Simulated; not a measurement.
# AlNH (doublet): inputs that go wrong at scale of all distances = 1.283

3 inputs are run for AlNH (doublet) as typed; the log has to tell whether the result can be used and what must change.

Program: an electronic-structure code, Gaussian basis. Level of theory: the settings change from run to run. These are calculated values, not measurements.

16 further runs of the same task are left out: 1 for a known fault of the program, 11 that didn't finish, 4 set aside as unsound or not needed.

## 1. The geometry

The geometry derives from a PBE0/def2-TZVP stationary point (not a proven minimum). All distances are scaled together.

3 atoms, charge 0, spin multiplicity 2.

Atoms are counted from 1 here; the program's logs count them from 0.

Bond lengths: Al1–N2 2.223 Å.

Geometry (Å):

```xyz
3

Al    0.00000    0.00000    0.06522
N     0.00000    0.00000   -2.15770
H     0.00000    0.00000    2.09248
```

## 2. Attempt 1

The input, in.yaml:

```yaml
crystal:
  periodic: [false, false, false]
  atoms:
    - {symbol: Al, position_ang: [0.000000, 0.000000, 0.065219]}
    - {symbol: N, position_ang: [0.000000, 0.000000, -2.157699]}
    - {symbol: H, position_ang: [0.000000, 0.000000, 2.092481]}
basis:
  gaussian: {orbitals: 6-31G}
magnetization: {spin_polarized: false, initial_magnetization: 1}
correlation: {method: sc_nevpt2, electrons: valence, active_space: {window: {electrons: 2, orbitals: 1}}}
```

On the command line:

```bash
$ dft run in.yaml --threads 1 --pin off --events-out ev --progress --plain --max-ram 2393MiB
```

Standard output:

```text
Functional definition: HF
  name "HF"
  cite "Fock, Z. Phys. 61, 126 (1930) doi:10.1007/BF01340294"
  parent pbe
  exchange = exact_x
  correlation = 0
302 factors; integrals over basis functions are off by at most 1.3e-4 eV
mean field evaluation 1: about -8068.9149 eV, gradient 3.1e1 eV
mean field evaluation 2: about -8068.9343 eV, gradient 3.1e1 eV
mean field evaluation 4: about -8072.5808 eV, gradient 5.3e0 eV
mean field evaluation 8: about -8073.3524 eV, gradient 8.0e-1 eV
mean field evaluation 16: about -8073.3691 eV, gradient 1.1e-3 eV
mean field evaluation 32: about -8070.4566 eV, gradient 3.4e-2 eV
mean field evaluation 64: about -8070.0004 eV, gradient 9.5e-4 eV
mean field evaluation 96: about -8073.3538 eV, gradient 8.5e-1 eV
mean field evaluation 128: about -8073.3671 eV, gradient 5.6e-1 eV
mean field evaluation 160: about -8071.1912 eV, gradient 6.6e0 eV
mean field evaluation 192: about -8069.9561 eV, gradient 3.5e-1 eV
mean field -8073.36906779 eV, -296.6908409153 hartree, gradient 6.6e-6 eV, S^2 0.750000; 9 other end points of the search recorded, 0 dependent functions left out
reference -8073.36906779 eV, -296.6908409153 hartree; 11, 10 occupied and 13, 14 virtual orbitals, 302 factors
Error: 2 electrons in 1 orbitals form no window around the highest filled level of the reference
```

Run time: 0.51 s. Hardware: 1 thread of Arm Neoverse V1, shared host.

What is wrong: The run stopped with an error. The active window can't be built from these electrons and orbitals. To mend it, choose counts that fit the spin, the electrons and the basis.

## 3. Attempt 2

The input, in.yaml:

```yaml
crystal:
  periodic: [false, false, false]
  atoms:
    - {symbol: Al, position_ang: [0.000000, 0.000000, 0.065219]}
    - {symbol: N, position_ang: [0.000000, 0.000000, -2.157699]}
    - {symbol: H, position_ang: [0.000000, 0.000000, 2.092481]}
basis:
  gaussian: {orbitals: cc-pVDZ}
magnetization: {spin_polarized: false, initial_magnetization: 1}
correlation: {method: mp2, electrons: all}
symmetry: c1
```

Launched as before.

Standard output:

```text
Error: YAML parse error: error: line 11 column 1: unknown field `symmetry`, expected one of crystal, accuracy, basis, kpoints, hamiltonian, magnetization, projection, total_charge, correlation, batch, efield, external_charges, scf, relax, neb, saddle, md, ramp, phonons, dielectric, real_time, elastic, magnetic_configurations, gw, evaluate, workflow, output, checkpoint, execution
  --> <input>:11:1
   |
 9 | magnetization: {spin_polarized: false, initial_magnetization: 1}
10 | correlation: {method: mp2, electrons: all}
11 | symmetry: c1
   | ^ unknown field `symmetry`, expected one of crystal, accuracy, basis, kpoints, hamiltonian, magnetization, projection, total_charge, correlation, batch, efield, external_charges, scf, relax, neb, saddle, md, ramp, phonons, dielectric, real_time, elastic, magnetic_configurations, gw, evaluate, workflow, output, checkpoint, execution
```

It took 0.03 s on 1 thread of Arm Neoverse V1, shared host.

Diagnosis: The run was refused. The input holds a key that the program doesn't read here. To mend it, remove it or spell it as the reference does.

## 4. Attempt 3

The input, in.yaml:

```yaml
crystal:
  periodic: [false, false, false]
  atoms:
    - {symbol: Al, position_ang: [0.000000, 0.000000, 0.034514]}
    - {symbol: N, position_ang: [0.000000, 0.000000, -1.141854]}
    - {symbol: H, position_ang: [0.000000, 0.000000, 1.107341]}
basis:
  gaussian: {orbitals: STO-3G}
magnetization: {spin_polarized: false, initial_magnetization: 1}
correlation: {method: fic_nevpt4_sd, electrons: all, active_space: {window: {electrons: 7, orbitals: 5}}}
```

The command is unchanged.

Standard output:

```text
Functional definition: HF
  name "HF"
  cite "Fock, Z. Phys. 61, 126 (1930) doi:10.1007/BF01340294"
  parent pbe
  exchange = exact_x
  correlation = 0
175 factors; integrals over basis functions are off by at most 5.6e-5 eV
mean field evaluation 1: about -7960.2786 eV, gradient 2.8e1 eV
mean field evaluation 2: about -7960.3004 eV, gradient 2.8e1 eV
mean field evaluation 4: about -7964.6431 eV, gradient 2.1e0 eV
mean field evaluation 8: about -7964.6804 eV, gradient 1.2e-2 eV
mean field -7964.68035426 eV, -292.6966043650 hartree, gradient 2.0e-6 eV, S^2 0.750000; 0 other end points of the search recorded, 0 dependent functions left out
reference -7964.68035426 eV, -292.6966043650 hartree; 11, 10 occupied and 4, 5 virtual orbitals, 175 factors
state -7965.11170282 eV, -292.7124561319 hartree
state -7965.11170282 eV, -292.7124561319 hartree; corrected -7966.90917891 eV, -292.7785121600 hartree
Total energy: -7966.90917891 eV, -292.7785121600 hartree
```

It took 0.81 s on 1 thread of Arm Neoverse V1, shared host.

Diagnosis: The run converged, which proves nothing about the input. The coordinates are scaled by the bohr-ångström factor. The shortest distance is 1.07 Å, against 2.03 Å in the geometry of step 1. Its energy belongs to another geometry. To mend it, restore the coordinates in ångström.

## 5. Summary

```
attempt                   level                ended                                                               cause    time
      1       NEVPT2(2,1)/6-31G  stopped by an error  the active window can't be built from these electrons and orbitals  0.51 s
      2     MP2 on ROHF/cc-pVDZ              refused            the input holds a key that the program doesn't read here  0.03 s
      3  NEVPT4(SD)(7,5)/STO-3G            converged              the coordinates are scaled by the bohr-ångström factor  0.81 s
```

1 stopped by an error, 1 refused, 1 converged. The input that converges on a wrong geometry or spin is the dangerous one: no error points at it, so geometry and ⟨S²⟩ have to be checked.
